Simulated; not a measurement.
# B2+ (quartet): wB97M-V, B2PLYP over a scan of the distance B1–B2, cc-pVTZ

How well do these functionals follow the top wave-function level for B2+ (quartet) over a scan of the distance B1–B2?

Program: an electronic-structure code, Gaussian basis. Level of theory: cc-pVTZ, all electrons in the functionals, frozen cores in the correlation of double hybrids and RPA. These are calculated values, not measurements.

To be run: wB97M-V, B2PLYP, at 1.281 Å; 1.479 Å; 1.628 Å; 1.811 Å; 1.938 Å; 2.296 Å; 2.553 Å; 3.012 Å; 3.592 Å; 4.444 Å; 5.557 Å.

29 further runs of the same task are left out: 8 for a known fault of the program, 15 that didn't finish, 6 set aside as unsound or not needed. Runs told in other sessions of the task aren't counted.

**1. The geometry**

The geometry derives from a PBE0/def2-TZVP stationary point (not a proven minimum). One bond is set to the value named and the two fragments are kept rigid.

2 atoms, charge 1, spin multiplicity 4.

Atoms are counted from 1 here; the program's logs count them from 0.

Bond lengths: B1–B2 1.628 Å.

No dispersion term is added; wB97M-V holds VV10 nonlocal correlation.

The geometry shown and the zero of energy belong to the point 1.628 Å. The yardstick, FCI, and other wave-function levels (R restricted, U unrestricted, valence and pair active spaces) come from earlier runs.

**2. wB97M-V, 1.281 Å**

in.yaml

```yaml
crystal:
  periodic: [false, false, false]
  atoms:
    - {symbol: B, position_ang: [0.000000, 0.000000, 0.000000]}
    - {symbol: B, position_ang: [0.000000, 0.000000, 1.281000]}
basis:
  gaussian: {orbitals: cc-pVTZ}
total_charge: 1
magnetization: {spin_polarized: true, initial_magnetization: 3}
hamiltonian: {xc: {name: wB97M-V}}
output: {forces: true, orbitals: {seedname: orbitals}}
```

Started as:

```sh
$ dft run in.yaml --threads 1 --pin off --events-out ev --progress --plain --max-ram 2393MiB
```

The program printed, shortened:

```text
Functional definition: wB97M-V
  name "wB97M-V"
  cite "Mardirossian & Head-Gordon, J. Chem. Phys. 144, 214110 (2016) doi:10.1063/1.4952647"
  cite "Becke, J. Chem. Phys. 107, 8554 (1997) doi:10.1063/1.475007"
  cite "Vydrov & Van Voorhis, J. Chem. Phys. 133, 244103 (2010) doi:10.1063/1.3521275"
  # Of w^i u^j: cxij and so on, Table III.
[...]
  gx(w, u) = 1 - cx + cx01*u + cx10*w
  gss(w, u) = css00 + css04*u^4 + css10*w + css20*w^2 + css43*w^4*u^3
  gos(w, u) = cos00 + cos10*w + (cos20 + cos21*u)*w^2 + (cos60 + cos61*u)*w^6
[...]
      + integral(e_c_pw_mod_opposite_spin*gos(b97_w_opposite, b97_u_opposite)) + vv10(b, c)
424 factors; their error is unknown
78 factors; integrals over basis functions are off by at most 1.4e-4 eV
[...]
mean field -1332.70442231 eV, -48.9759841804 hartree, gradient 9.5e-6 eV, S^2 3.761782; 1 other end points of the search recorded, 0 dependent functions left out
[...]
reference -1332.70445685 eV, -48.9759854495 hartree; 6, 3 occupied and 54, 57 virtual orbitals, 424 factors
Total energy: -1332.70445685 eV, -48.9759854495 hartree
Atom 0 at     0.000000     0.000000     0.000000 Å, force     0.000000    -0.000000   -14.323467 eV/Å
Atom 1 at     0.000000     0.000000     1.281000 Å, force    -0.000000    -0.000000    14.323467 eV/Å
Dipole moment:     0.000000     0.000000    -0.000000 e Å
```

Wall time 4.6 s (1 thread of Arm Neoverse V1, shared host).

From the report: ⟨S²⟩ of the determinant 3.762 (pure quartet: 3.75).

**3. wB97M-V, 1.479 Å**

in.yaml: that of step 2 with these lines changed.

```diff
@@ -4,3 +4,3 @@
     - {symbol: B, position_ang: [0.000000, 0.000000, 0.000000]}
-    - {symbol: B, position_ang: [0.000000, 0.000000, 1.281000]}
+    - {symbol: B, position_ang: [0.000000, 0.000000, 1.479000]}
 basis:
```

Launched as before.

The program printed, shortened:

```text
Functional definition: wB97M-V
  name "wB97M-V"
  cite "Mardirossian & Head-Gordon, J. Chem. Phys. 144, 214110 (2016) doi:10.1063/1.4952647"
  cite "Becke, J. Chem. Phys. 107, 8554 (1997) doi:10.1063/1.475007"
  cite "Vydrov & Van Voorhis, J. Chem. Phys. 133, 244103 (2010) doi:10.1063/1.3521275"
  # Of w^i u^j: cxij and so on, Table III.
[...]
  gx(w, u) = 1 - cx + cx01*u + cx10*w
  gss(w, u) = css00 + css04*u^4 + css10*w + css20*w^2 + css43*w^4*u^3
  gos(w, u) = cos00 + cos10*w + (cos20 + cos21*u)*w^2 + (cos60 + cos61*u)*w^6
[...]
      + integral(e_c_pw_mod_opposite_spin*gos(b97_w_opposite, b97_u_opposite)) + vv10(b, c)
424 factors; their error is unknown
78 factors; integrals over basis functions are off by at most 1.5e-4 eV
[...]
mean field -1334.21341368 eV, -49.0314385903 hartree, gradient 1.7e-7 eV, S^2 3.753050; 4 other end points of the search recorded, 0 dependent functions left out
[...]
reference -1334.21344772 eV, -49.0314398413 hartree; 6, 3 occupied and 54, 57 virtual orbitals, 424 factors
Total energy: -1334.21344772 eV, -49.0314398413 hartree
Atom 0 at     0.000000     0.000000     0.000000 Å, force     0.000000     0.000000    -3.876302 eV/Å
Atom 1 at     0.000000     0.000000     1.479000 Å, force    -0.000000    -0.000000     3.876302 eV/Å
Dipole moment:     0.148246     0.124133     0.000000 e Å
```

Run time: 9.5 s. Hardware: 1 thread of Arm Neoverse V1, shared host.

From the report: ⟨S²⟩ of the determinant 3.753 (pure quartet: 3.75).

**4. wB97M-V, 1.628 Å**

in.yaml: that of step 3 with these lines changed.

```diff
@@ -4,3 +4,3 @@
     - {symbol: B, position_ang: [0.000000, 0.000000, 0.000000]}
-    - {symbol: B, position_ang: [0.000000, 0.000000, 1.479000]}
+    - {symbol: B, position_ang: [0.000000, 0.000000, 1.628200]}
 basis:
```

Launched as before.

The program printed, shortened:

```text
Functional definition: wB97M-V
  name "wB97M-V"
  cite "Mardirossian & Head-Gordon, J. Chem. Phys. 144, 214110 (2016) doi:10.1063/1.4952647"
  cite "Becke, J. Chem. Phys. 107, 8554 (1997) doi:10.1063/1.475007"
  cite "Vydrov & Van Voorhis, J. Chem. Phys. 133, 244103 (2010) doi:10.1063/1.3521275"
  # Of w^i u^j: cxij and so on, Table III.
[...]
  gx(w, u) = 1 - cx + cx01*u + cx10*w
  gss(w, u) = css00 + css04*u^4 + css10*w + css20*w^2 + css43*w^4*u^3
  gos(w, u) = cos00 + cos10*w + (cos20 + cos21*u)*w^2 + (cos60 + cos61*u)*w^6
[...]
      + integral(e_c_pw_mod_opposite_spin*gos(b97_w_opposite, b97_u_opposite)) + vv10(b, c)
424 factors; their error is unknown
78 factors; integrals over basis functions are off by at most 1.5e-4 eV
[...]
mean field -1334.52303317 eV, -49.0428168969 hartree, gradient 3.7e-7 eV, S^2 3.750628; 3 other end points of the search recorded, 0 dependent functions left out
[...]
reference -1334.52306719 eV, -49.0428181470 hartree; 6, 3 occupied and 54, 57 virtual orbitals, 424 factors
Total energy: -1334.52306719 eV, -49.0428181470 hartree
Atom 0 at     0.000000     0.000000     0.000000 Å, force     0.000000     0.000000     0.084480 eV/Å
Atom 1 at     0.000000     0.000000     1.628200 Å, force    -0.000000     0.000000    -0.084480 eV/Å
Dipole moment:     0.000000    -0.000000    -0.000000 e Å
```

It took 7.5 s on 1 thread of Arm Neoverse V1, shared host.

From the report: ⟨S²⟩ of the determinant 3.751 (pure quartet: 3.75).

**5. wB97M-V, 1.811 Å**

in.yaml: that of step 4 with these lines changed.

```diff
@@ -4,3 +4,3 @@
     - {symbol: B, position_ang: [0.000000, 0.000000, 0.000000]}
-    - {symbol: B, position_ang: [0.000000, 0.000000, 1.628200]}
+    - {symbol: B, position_ang: [0.000000, 0.000000, 1.811000]}
 basis:
```

The command is unchanged.

The program printed, shortened:

```text
Functional definition: wB97M-V
  name "wB97M-V"
  cite "Mardirossian & Head-Gordon, J. Chem. Phys. 144, 214110 (2016) doi:10.1063/1.4952647"
  cite "Becke, J. Chem. Phys. 107, 8554 (1997) doi:10.1063/1.475007"
  cite "Vydrov & Van Voorhis, J. Chem. Phys. 133, 244103 (2010) doi:10.1063/1.3521275"
  # Of w^i u^j: cxij and so on, Table III.
[...]
  gx(w, u) = 1 - cx + cx01*u + cx10*w
  gss(w, u) = css00 + css04*u^4 + css10*w + css20*w^2 + css43*w^4*u^3
  gos(w, u) = cos00 + cos10*w + (cos20 + cos21*u)*w^2 + (cos60 + cos61*u)*w^6
[...]
      + integral(e_c_pw_mod_opposite_spin*gos(b97_w_opposite, b97_u_opposite)) + vv10(b, c)
424 factors; their error is unknown
78 factors; integrals over basis functions are off by at most 1.5e-4 eV
[...]
mean field -1334.19819951 eV, -49.0308794800 hartree, gradient 4.8e-6 eV, S^2 3.750729; 4 other end points of the search recorded, 0 dependent functions left out
[...]
reference -1334.19823396 eV, -49.0308807459 hartree; 6, 3 occupied and 54, 57 virtual orbitals, 424 factors
Total energy: -1334.19823396 eV, -49.0308807459 hartree
Atom 0 at     0.000000     0.000000     0.000000 Å, force    -0.000000    -0.000000     3.042736 eV/Å
Atom 1 at     0.000000     0.000000     1.811000 Å, force    -0.000000     0.000000    -3.042736 eV/Å
Dipole moment:    -0.000000     0.000000     0.000000 e Å
```

Run time: 8.5 s. Hardware: 1 thread of Arm Neoverse V1, shared host.

From the report: ⟨S²⟩ of the determinant 3.751 (pure quartet: 3.75).

From 1.628 Å: +0.325 eV.

**6. wB97M-V, 1.938 Å**

in.yaml

```yaml
crystal:
  periodic: [false, false, false]
  atoms:
    - {symbol: B, position_ang: [0.000000, 0.000000, 0.000000]}
    - {symbol: B, position_ang: [0.000000, 0.000000, 1.938000]}
basis:
  gaussian: {orbitals: cc-pVTZ}
total_charge: 1
magnetization: {spin_polarized: true, initial_magnetization: 3}
hamiltonian: {xc: {name: wB97M-V}}
output: {orbitals: {seedname: orbitals}}
```

The command is unchanged.

The program printed, shortened:

```text
Functional definition: wB97M-V
  name "wB97M-V"
  cite "Mardirossian & Head-Gordon, J. Chem. Phys. 144, 214110 (2016) doi:10.1063/1.4952647"
  cite "Becke, J. Chem. Phys. 107, 8554 (1997) doi:10.1063/1.475007"
  cite "Vydrov & Van Voorhis, J. Chem. Phys. 133, 244103 (2010) doi:10.1063/1.3521275"
  # Of w^i u^j: cxij and so on, Table III.
[...]
  gx(w, u) = 1 - cx + cx01*u + cx10*w
  gss(w, u) = css00 + css04*u^4 + css10*w + css20*w^2 + css43*w^4*u^3
  gos(w, u) = cos00 + cos10*w + (cos20 + cos21*u)*w^2 + (cos60 + cos61*u)*w^6
[...]
      + integral(e_c_pw_mod_opposite_spin*gos(b97_w_opposite, b97_u_opposite)) + vv10(b, c)
424 factors; their error is unknown
78 factors; integrals over basis functions are off by at most 1.5e-4 eV
[...]
mean field -1333.74748640 eV, -49.0143160788 hartree, gradient 3.5e-5 eV, S^2 3.750861; 4 other end points of the search recorded, 0 dependent functions left out
reference -1333.74752114 eV, -49.0143173555 hartree; 6, 3 occupied and 54, 57 virtual orbitals, 424 factors
Total energy: -1333.74752114 eV, -49.0143173555 hartree
```

Wall time 8.5 s (1 thread of Arm Neoverse V1, shared host).

From the report: ⟨S²⟩ of the determinant 3.751 (pure quartet: 3.75).

From 1.628 Å: +0.776 eV.

**7. wB97M-V, 2.296 Å**

in.yaml: that of step 6 with these lines changed.

```diff
@@ -4,3 +4,3 @@
     - {symbol: B, position_ang: [0.000000, 0.000000, 0.000000]}
-    - {symbol: B, position_ang: [0.000000, 0.000000, 1.938000]}
+    - {symbol: B, position_ang: [0.000000, 0.000000, 2.296000]}
 basis:
```

The command is unchanged.

The program printed, shortened:

```text
Functional definition: wB97M-V
  name "wB97M-V"
  cite "Mardirossian & Head-Gordon, J. Chem. Phys. 144, 214110 (2016) doi:10.1063/1.4952647"
  cite "Becke, J. Chem. Phys. 107, 8554 (1997) doi:10.1063/1.475007"
  cite "Vydrov & Van Voorhis, J. Chem. Phys. 133, 244103 (2010) doi:10.1063/1.3521275"
  # Of w^i u^j: cxij and so on, Table III.
[...]
  gx(w, u) = 1 - cx + cx01*u + cx10*w
  gss(w, u) = css00 + css04*u^4 + css10*w + css20*w^2 + css43*w^4*u^3
  gos(w, u) = cos00 + cos10*w + (cos20 + cos21*u)*w^2 + (cos60 + cos61*u)*w^6
[...]
      + integral(e_c_pw_mod_opposite_spin*gos(b97_w_opposite, b97_u_opposite)) + vv10(b, c)
424 factors; their error is unknown
78 factors; integrals over basis functions are off by at most 1.5e-4 eV
[...]
mean field -1332.21066562 eV, -48.9578389568 hartree, gradient 9.1e-6 eV, S^2 3.751968; 6 other end points of the search recorded, 0 dependent functions left out
reference -1332.21070146 eV, -48.9578402740 hartree; 6, 3 occupied and 54, 57 virtual orbitals, 424 factors
Total energy: -1332.21070146 eV, -48.9578402740 hartree
```

It took 11 s on 1 thread of Arm Neoverse V1, shared host.

From the report: ⟨S²⟩ of the determinant 3.752 (pure quartet: 3.75).

From 1.628 Å: +2.312 eV.

**8. wB97M-V, 2.553 Å**

in.yaml: that of step 7 with these lines changed.

```diff
@@ -4,3 +4,3 @@
     - {symbol: B, position_ang: [0.000000, 0.000000, 0.000000]}
-    - {symbol: B, position_ang: [0.000000, 0.000000, 2.296000]}
+    - {symbol: B, position_ang: [0.000000, 0.000000, 2.553000]}
 basis:
```

The command is unchanged.

The program printed, shortened:

```text
Functional definition: wB97M-V
  name "wB97M-V"
  cite "Mardirossian & Head-Gordon, J. Chem. Phys. 144, 214110 (2016) doi:10.1063/1.4952647"
  cite "Becke, J. Chem. Phys. 107, 8554 (1997) doi:10.1063/1.475007"
  cite "Vydrov & Van Voorhis, J. Chem. Phys. 133, 244103 (2010) doi:10.1063/1.3521275"
  # Of w^i u^j: cxij and so on, Table III.
[...]
  gx(w, u) = 1 - cx + cx01*u + cx10*w
  gss(w, u) = css00 + css04*u^4 + css10*w + css20*w^2 + css43*w^4*u^3
  gos(w, u) = cos00 + cos10*w + (cos20 + cos21*u)*w^2 + (cos60 + cos61*u)*w^6
[...]
      + integral(e_c_pw_mod_opposite_spin*gos(b97_w_opposite, b97_u_opposite)) + vv10(b, c)
424 factors; their error is unknown
78 factors; integrals over basis functions are off by at most 1.5e-4 eV
[...]
mean field -1331.44884435 eV, -48.9298425415 hartree, gradient 2.4e-5 eV, S^2 3.757780; 4 other end points of the search recorded, 0 dependent functions left out
reference -1331.44888101 eV, -48.9298438886 hartree; 6, 3 occupied and 54, 57 virtual orbitals, 424 factors
Total energy: -1331.44888101 eV, -48.9298438886 hartree
```

Run time: 7.5 s. Hardware: 1 thread of Arm Neoverse V1, shared host.

From the report: ⟨S²⟩ of the determinant 3.758 (pure quartet: 3.75).

From 1.628 Å: +3.074 eV.

**9. wB97M-V, 3.012 Å**

in.yaml

```yaml
crystal:
  periodic: [false, false, false]
  atoms:
    - {symbol: B, position_ang: [0.000000, 0.000000, 0.000000]}
    - {symbol: B, position_ang: [0.000000, 0.000000, 3.012000]}
basis:
  gaussian: {orbitals: cc-pVTZ}
total_charge: 1
magnetization: {spin_polarized: true, initial_magnetization: 3}
hamiltonian: {xc: {name: wB97M-V}}
output: {forces: true, orbitals: {seedname: orbitals}}
```

Launched as before.

The program printed, shortened:

```text
Functional definition: wB97M-V
  name "wB97M-V"
  cite "Mardirossian & Head-Gordon, J. Chem. Phys. 144, 214110 (2016) doi:10.1063/1.4952647"
  cite "Becke, J. Chem. Phys. 107, 8554 (1997) doi:10.1063/1.475007"
  cite "Vydrov & Van Voorhis, J. Chem. Phys. 133, 244103 (2010) doi:10.1063/1.3521275"
  # Of w^i u^j: cxij and so on, Table III.
[...]
  gx(w, u) = 1 - cx + cx01*u + cx10*w
  gss(w, u) = css00 + css04*u^4 + css10*w + css20*w^2 + css43*w^4*u^3
  gos(w, u) = cos00 + cos10*w + (cos20 + cos21*u)*w^2 + (cos60 + cos61*u)*w^6
[...]
      + integral(e_c_pw_mod_opposite_spin*gos(b97_w_opposite, b97_u_opposite)) + vv10(b, c)
424 factors; their error is unknown
78 factors; integrals over basis functions are off by at most 1.6e-4 eV
[...]
mean field -1330.85530884 eV, -48.9080305139 hartree, gradient 2.3e-5 eV, S^2 3.756807; 7 other end points of the search recorded, 0 dependent functions left out
[...]
reference -1330.85534697 eV, -48.9080319152 hartree; 6, 3 occupied and 54, 57 virtual orbitals, 424 factors
Total energy: -1330.85534697 eV, -48.9080319152 hartree
Atom 0 at     0.000000     0.000000     0.000000 Å, force    -0.000000     0.000000     0.835949 eV/Å
Atom 1 at     0.000000     0.000000     3.012000 Å, force    -0.000000    -0.000000    -0.835949 eV/Å
Dipole moment:    -0.000000    -0.000000    -0.263233 e Å
```

It took 14 s on 1 thread of Arm Neoverse V1, shared host.

From the report: ⟨S²⟩ of the determinant 3.757 (pure quartet: 3.75).

From 1.628 Å: +3.668 eV.

**10. wB97M-V, 3.592 Å**

in.yaml: that of step 9 with these lines changed.

```diff
@@ -4,3 +4,3 @@
     - {symbol: B, position_ang: [0.000000, 0.000000, 0.000000]}
-    - {symbol: B, position_ang: [0.000000, 0.000000, 3.012000]}
+    - {symbol: B, position_ang: [0.000000, 0.000000, 3.592000]}
 basis:
```

The command is unchanged.

The program printed, shortened:

```text
Functional definition: wB97M-V
  name "wB97M-V"
  cite "Mardirossian & Head-Gordon, J. Chem. Phys. 144, 214110 (2016) doi:10.1063/1.4952647"
  cite "Becke, J. Chem. Phys. 107, 8554 (1997) doi:10.1063/1.475007"
  cite "Vydrov & Van Voorhis, J. Chem. Phys. 133, 244103 (2010) doi:10.1063/1.3521275"
  # Of w^i u^j: cxij and so on, Table III.
[...]
  gx(w, u) = 1 - cx + cx01*u + cx10*w
  gss(w, u) = css00 + css04*u^4 + css10*w + css20*w^2 + css43*w^4*u^3
  gos(w, u) = cos00 + cos10*w + (cos20 + cos21*u)*w^2 + (cos60 + cos61*u)*w^6
[...]
      + integral(e_c_pw_mod_opposite_spin*gos(b97_w_opposite, b97_u_opposite)) + vv10(b, c)
424 factors; their error is unknown
78 factors; integrals over basis functions are off by at most 1.6e-4 eV
[...]
mean field -1330.47984367 eV, -48.8942324233 hartree, gradient 7.6e-6 eV, S^2 3.753374; 6 other end points of the search recorded, 0 dependent functions left out
[...]
reference -1330.47988364 eV, -48.8942338921 hartree; 6, 3 occupied and 54, 57 virtual orbitals, 424 factors
Total energy: -1330.47988364 eV, -48.8942338921 hartree
Atom 0 at     0.000000     0.000000     0.000000 Å, force    -0.000000    -0.000000     0.520501 eV/Å
Atom 1 at     0.000000     0.000000     3.592000 Å, force    -0.000000    -0.000000    -0.520501 eV/Å
Dipole moment:     0.000000    -0.000000    -0.418597 e Å
```

It took 7 s on 1 thread of Arm Neoverse V1, shared host.

From the report: ⟨S²⟩ of the determinant 3.753 (pure quartet: 3.75).

From 1.628 Å: +4.043 eV.

**11. wB97M-V, 4.444 Å**

in.yaml

```yaml
crystal:
  periodic: [false, false, false]
  atoms:
    - {symbol: B, position_ang: [0.000000, 0.000000, 0.000000]}
    - {symbol: B, position_ang: [0.000000, 0.000000, 4.444000]}
basis:
  gaussian: {orbitals: cc-pVTZ}
total_charge: 1
magnetization: {spin_polarized: true, initial_magnetization: 3}
hamiltonian: {xc: {name: wB97M-V}}
output: {orbitals: {seedname: orbitals}}
```

Same command.

The program printed, shortened:

```text
Functional definition: wB97M-V
  name "wB97M-V"
  cite "Mardirossian & Head-Gordon, J. Chem. Phys. 144, 214110 (2016) doi:10.1063/1.4952647"
  cite "Becke, J. Chem. Phys. 107, 8554 (1997) doi:10.1063/1.475007"
  cite "Vydrov & Van Voorhis, J. Chem. Phys. 133, 244103 (2010) doi:10.1063/1.3521275"
  # Of w^i u^j: cxij and so on, Table III.
[...]
  gx(w, u) = 1 - cx + cx01*u + cx10*w
  gss(w, u) = css00 + css04*u^4 + css10*w + css20*w^2 + css43*w^4*u^3
  gos(w, u) = cos00 + cos10*w + (cos20 + cos21*u)*w^2 + (cos60 + cos61*u)*w^6
[...]
      + integral(e_c_pw_mod_opposite_spin*gos(b97_w_opposite, b97_u_opposite)) + vv10(b, c)
424 factors; their error is unknown
78 factors; integrals over basis functions are off by at most 1.6e-4 eV
[...]
mean field -1330.14190737 eV, -48.8818134933 hartree, gradient 7.8e-6 eV, S^2 3.751231; 5 other end points of the search recorded, 0 dependent functions left out
reference -1330.14194966 eV, -48.8818150476 hartree; 6, 3 occupied and 54, 57 virtual orbitals, 424 factors
Total energy: -1330.14194966 eV, -48.8818150476 hartree
```

Run time: 6.5 s. Hardware: 1 thread of Arm Neoverse V1, shared host.

From the report: ⟨S²⟩ of the determinant 3.751 (pure quartet: 3.75).

From 1.628 Å: +4.381 eV.

**12. wB97M-V, 5.557 Å**

in.yaml: that of step 11 with these lines changed.

```diff
@@ -4,3 +4,3 @@
     - {symbol: B, position_ang: [0.000000, 0.000000, 0.000000]}
-    - {symbol: B, position_ang: [0.000000, 0.000000, 4.444000]}
+    - {symbol: B, position_ang: [0.000000, 0.000000, 5.557000]}
 basis:
```

Launched as before.

The program printed, shortened:

```text
Functional definition: wB97M-V
  name "wB97M-V"
  cite "Mardirossian & Head-Gordon, J. Chem. Phys. 144, 214110 (2016) doi:10.1063/1.4952647"
  cite "Becke, J. Chem. Phys. 107, 8554 (1997) doi:10.1063/1.475007"
  cite "Vydrov & Van Voorhis, J. Chem. Phys. 133, 244103 (2010) doi:10.1063/1.3521275"
  # Of w^i u^j: cxij and so on, Table III.
[...]
  gx(w, u) = 1 - cx + cx01*u + cx10*w
  gss(w, u) = css00 + css04*u^4 + css10*w + css20*w^2 + css43*w^4*u^3
  gos(w, u) = cos00 + cos10*w + (cos20 + cos21*u)*w^2 + (cos60 + cos61*u)*w^6
[...]
      + integral(e_c_pw_mod_opposite_spin*gos(b97_w_opposite, b97_u_opposite)) + vv10(b, c)
424 factors; their error is unknown
78 factors; integrals over basis functions are off by at most 1.6e-4 eV
[...]
mean field -1329.94229361 eV, -48.8744778228 hartree, gradient 2.6e-6 eV, S^2 3.750398; 7 other end points of the search recorded, 0 dependent functions left out
reference -1329.94233864 eV, -48.8744794779 hartree; 6, 3 occupied and 54, 57 virtual orbitals, 424 factors
Total energy: -1329.94233864 eV, -48.8744794779 hartree
```

Wall time 15 s (1 thread of Arm Neoverse V1, shared host).

From the report: ⟨S²⟩ of the determinant 3.750 (pure quartet: 3.75).

From 1.628 Å: +4.581 eV.

**13. B2PLYP, 1.281 Å**

in.yaml

```yaml
crystal:
  periodic: [false, false, false]
  atoms:
    - {symbol: B, position_ang: [0.000000, 0.000000, 0.000000]}
    - {symbol: B, position_ang: [0.000000, 0.000000, 1.281000]}
basis:
  gaussian: {orbitals: cc-pVTZ}
total_charge: 1
magnetization: {spin_polarized: true, initial_magnetization: 3}
hamiltonian: {xc: {name: B2PLYP}}
correlation: {electrons: outside_noble_gas}
```

The command is unchanged.

The program printed, shortened:

```text
Functional definition: B2PLYP
  name "B2PLYP"
  cite "Grimme, J. Chem. Phys. 124, 034108 (2006) doi:10.1063/1.2148954"
  cite "Becke, Phys. Rev. A 38, 3098 (1988) doi:10.1103/PhysRevA.38.3098"
  cite "Lee, Yang & Parr, Phys. Rev. B 37, 785 (1988) doi:10.1103/PhysRevB.37.785"
[...]
356 factors; integrals over basis functions are off by at most 1.2e-3 eV
[...]
mean field -1331.02652942 eV, -48.9143227540 hartree, gradient 2.4e-6 eV, S^2 3.778975; 6 other end points of the search recorded, 0 dependent functions left out
2 core orbitals not correlated: weight in the atoms' cores, before any rotation towards them, 1.000 or more for the frozen orbitals, at most 0.000 for the correlated occupied ones
reference -1331.02664644 eV, -48.9143270545 hartree; 4, 1 occupied and 54, 57 virtual orbitals, 356 factors
second order -3.13604188 eV of doubles, -0.00000000 eV of singles
Total energy: -1331.87337775 eV, -48.9454438561 hartree
```

Run time: 2.7 s. Hardware: 1 thread of Arm Neoverse V1, shared host.

From the report: ⟨S²⟩ of the determinant 3.779 (pure quartet: 3.75).

(Continued in part 2 of 2.)
